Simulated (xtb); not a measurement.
xtb input (GFN2-xTB):

```bash
xtb mol.xyz --gfn 2 --sp --chrg 0 --uhf 0
```
mol.xyz:
```
9

C      0.00157892     1.37890846    -0.51669082
S      0.00022170     0.00210942     0.66008152
C     -0.00192304    -1.38218263    -0.50786606
H      0.00294044     2.29930409     0.06551542
H      0.89298680     1.35708081    -1.14457101
H     -0.89029797     1.35934449    -1.14397930
H     -0.00289150    -2.29883840     0.08021161
H     -0.89375252    -1.36436649    -1.13527401
H      0.88953225    -1.36663016    -1.13586572
```

Output:

```
-----------------------------------------------------------
     |                   =====================                   |
     |                           x T B                           |
     |                   =====================                   |
     |                         S. Grimme                         |
     |          Mulliken Center for Theoretical Chemistry        |
     |                    University of Bonn                     |
      -----------------------------------------------------------

   xtb is free software: you can redistribute it and/or modify it under
   the terms of the GNU Lesser General Public License as published by
   the Free Software Foundation, either version 3 of the License, or
   (at your option) any later version.

   xtb is distributed in the hope that it will be useful,
   but WITHOUT ANY WARRANTY; without even the implied warranty of
   MERCHANTABILITY or FITNESS FOR A PARTICULAR PURPOSE.  See the
   GNU Lesser General Public License for more details.

   Cite this work as:
   * C. Bannwarth, E. Caldeweyher, S. Ehlert, A. Hansen, P. Pracht,
     J. Seibert, S. Spicher, S. Grimme, WIREs Comput. Mol. Sci., 2020, 11,
     e01493. DOI: 10.1002/wcms.1493

   for GFN2-xTB:
   * C. Bannwarth, S. Ehlert and S. Grimme., J. Chem. Theory Comput., 2019,
     15, 1652-1671. DOI: 10.1021/acs.jctc.8b01176
   for GFN1-xTB:
   * S. Grimme, C. Bannwarth, P. Shushkov, J. Chem. Theory Comput., 2017,
     13, 1989-2009. DOI: 10.1021/acs.jctc.7b00118
   for GFN0-xTB:
   * P. Pracht, E. Caldeweyher, S. Ehlert, S. Grimme, ChemRxiv, 2019, preprint.
     DOI: 10.26434/chemrxiv.8326202.v1
   for GFN-FF:
   * S. Spicher and S. Grimme, Angew. Chem. Int. Ed., 2020, 59, 15665-15673.
     DOI: 10.1002/anie.202004239

   for ALPB and GBSA implicit solvation:
   * S. Ehlert, M. Stahn, S. Spicher, S. Grimme, J. Chem. Theory Comput.,
     2021, 17, 4250-4261. DOI: 10.1021/acs.jctc.1c00471

   for ddCOSMO and CPCM-X implicit solvation:
   * M. Stahn, S. Ehlert, S. Grimme, J. Phys. Chem. A,
     2023, XX, XXXX-XXXX. DOI: 10.1021/acs.jpca.3c04382

   for DFT-D4:
   * E. Caldeweyher, C. Bannwarth and S. Grimme, J. Chem. Phys., 2017,
     147, 034112. DOI: 10.1063/1.4993215
   * E. Caldeweyher, S. Ehlert, A. Hansen, H. Neugebauer, S. Spicher,
     C. Bannwarth and S. Grimme, J. Chem. Phys., 2019, 150, 154122.
     DOI: 10.1063/1.5090222
   * E. Caldeweyher, J.-M. Mewes, S. Ehlert and S. Grimme, Phys. Chem. Chem. Phys.
     2020, 22, 8499-8512. DOI: 10.1039/D0CP00502A

   for sTDA-xTB:
   * S. Grimme and C. Bannwarth, J. Chem. Phys., 2016, 145, 054103.
     DOI: 10.1063/1.4959605

   in the mass-spec context:
   * V. Asgeirsson, C. Bauer and S. Grimme, Chem. Sci., 2017, 8, 4879.
[...]
 printout                       ...        0 min,  0.000 sec (  3.657%)

         :::::::::::::::::::::::::::::::::::::::::::::::::::::
         ::                     SUMMARY                     ::
         :::::::::::::::::::::::::::::::::::::::::::::::::::::
         :: total energy             -10.571195849972 Eh    ::
         :: gradient norm              0.012417866600 Eh/a0 ::
         :: HOMO-LUMO gap              4.302575738057 eV    ::
         ::.................................................::
         :: SCC energy               -10.687861402013 Eh    ::
         :: -> isotropic ES            0.003455919404 Eh    ::
         :: -> anisotropic ES          0.002076029122 Eh    ::
         :: -> anisotropic XC          0.009460491219 Eh    ::
         :: -> dispersion             -0.003800964230 Eh    ::
         :: repulsion energy           0.116665552041 Eh    ::
         :: add. restraining           0.000000000000 Eh    ::
         :: total charge              -0.000000000000 e     ::
         :::::::::::::::::::::::::::::::::::::::::::::::::::::

           -------------------------------------------------
          |                Property Printout                |
           -------------------------------------------------

    * Orbital Energies and Occupations

         #    Occupation            Energy/Eh            Energy/eV
      -------------------------------------------------------------
         1        2.0000           -0.7074705             -19.2513
         2        2.0000           -0.6064395             -16.5021
         3        2.0000           -0.5991358             -16.3033
         4        2.0000           -0.5069021             -13.7935
         5        2.0000           -0.5065881             -13.7850
         6        2.0000           -0.5033160             -13.6959
         7        2.0000           -0.4896347             -13.3236
         8        2.0000           -0.4632909             -12.6068
         9        2.0000           -0.4478160             -12.1857
        10        2.0000           -0.3552405              -9.6666 (HOMO)
        11                         -0.1971237              -5.3640 (LUMO)
        12                         -0.1301377              -3.5412
        13                          0.0024044               0.0654
        14                          0.0061525               0.1674
        15                          0.0235765               0.6415
Note: The following floating-point exceptions are signalling: IEEE_UNDERFLOW_FLAG IEEE_DENORMAL
normal termination of xtb
        16                          0.1237646               3.3678
        17                          0.1585778               4.3151
        18                          0.1958103               5.3283
        19                          0.2001830               5.4473
        20                          0.2003242               5.4511
        21                          0.2344895               6.3808
       ...                                ...                  ...
        23                          0.4271210              11.6226
      -------------------------------------------------------------
                  HL-Gap            0.1581167 Eh            4.3026 eV
             Fermi-level           -0.2761821 Eh           -7.5153 eV

     #   Z          covCN         q      C6AA      α(0)
     1   6 C        3.743    -0.047    21.496     6.614
     2  16 S        1.940    -0.203   149.696    20.593
     3   6 C        3.743    -0.047    21.496     6.614
     4   1 H        0.925     0.057     2.236     2.338
     5   1 H        0.925     0.046     2.371     2.408
     6   1 H        0.925     0.046     2.371     2.408
     7   1 H        0.925     0.057     2.236     2.338
     8   1 H        0.925     0.046     2.371     2.408
     9   1 H        0.925     0.046     2.371     2.408

 Mol. C6AA /au·bohr⁶  :        935.511783
 Mol. C8AA /au·bohr⁸  :      27856.193815
 Mol. α(0) /au        :         48.128540

Wiberg/Mayer (AO) data.
largest (>0.10) Wiberg bond orders for each atom

 ---------------------------------------------------------------------------
     #   Z sym  total        # sym  WBO       # sym  WBO       # sym  WBO
 ---------------------------------------------------------------------------
     1   6 C    3.981 --     2 S    1.013     6 H    0.985     5 H    0.985
                             4 H    0.982
     2  16 S    2.084 --     1 C    1.013     3 C    1.013
     3   6 C    3.981 --     2 S    1.013     8 H    0.985     9 H    0.985
                             7 H    0.982
     4   1 H    0.997 --     1 C    0.982
     5   1 H    0.998 --     1 C    0.985
     6   1 H    0.998 --     1 C    0.985
     7   1 H    0.997 --     3 C    0.982
     8   1 H    0.998 --     3 C    0.985
     9   1 H    0.998 --     3 C    0.985
 ---------------------------------------------------------------------------

Topologies differ in total number of bonds
Writing topology from bond orders to xtbtopo.mol

molecular dipole:
                 x           y           z       tot (Debye)
 q only:       -0.000      -0.002      -0.542
   full:       -0.000      -0.003      -0.952       2.420
molecular quadrupole (traceless):
                xx          xy          yy          xz          yz          zz
 q only:       -1.064       0.004       2.236      -0.000      -0.011      -1.171
  q+dip:        0.050       0.003       2.285      -0.001      -0.015      -2.335
   full:       -1.055       0.005       3.123      -0.000      -0.017      -2.068

           -------------------------------------------------
          | TOTAL ENERGY              -10.571195849972 Eh   |
          | GRADIENT NORM               0.012417866600 Eh/α |
          | HOMO-LUMO GAP               4.302575738057 eV   |
           -------------------------------------------------

------------------------------------------------------------------------
------------------------------------------------------------------------
 total:
 SCF:
```
